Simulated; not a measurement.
According to the unnamed program at the PBE level (PAW), ZrS$_{3}$ in the monoclinic phase (P2_1/m; Zr on 2e, S on 2e, S on 2e, S on 2e) relaxes to a = 5.194 Å, b = 3.650 Å, c = 9.893 Å, β = 95.4°. Its formation energy from the elements is -1.24 eV/atom, with no fitted shifts.

The Kohn–Sham gap is 1.14 eV (indirect).

Measured, for comparison: gap (eV) 1.91 [measured, cited; temperature not stated; phase assumed; as given in Joshua O Island, Aday J Molina-Mendoza, Mariam Barawi et al., 2D Materials (2017), arXiv:1702.01865] against 1.14 (no spin–orbit coupling). The calculation is for a static lattice.

The workflow started from a Materials Project entry (that database holds measured and hypothetical structures alike); the Crystallography Open Database copy checked does not list it. Its standing as an ambient phase is unchecked. Symmetry was held in the PBE relaxation; its stability against distortions is not shown here. No spin polarisation was allowed. A crystal of weakly bound layers computed without a dispersion correction: the cell and the soft elastic constants depend strongly on that. The references are the lowest solids computed at this level, not always the standard phases. Scalar-relativistic: spin–orbit coupling is off unless named, which matters more the heavier the elements.

Potentials: the later of the program's two PAW sets.
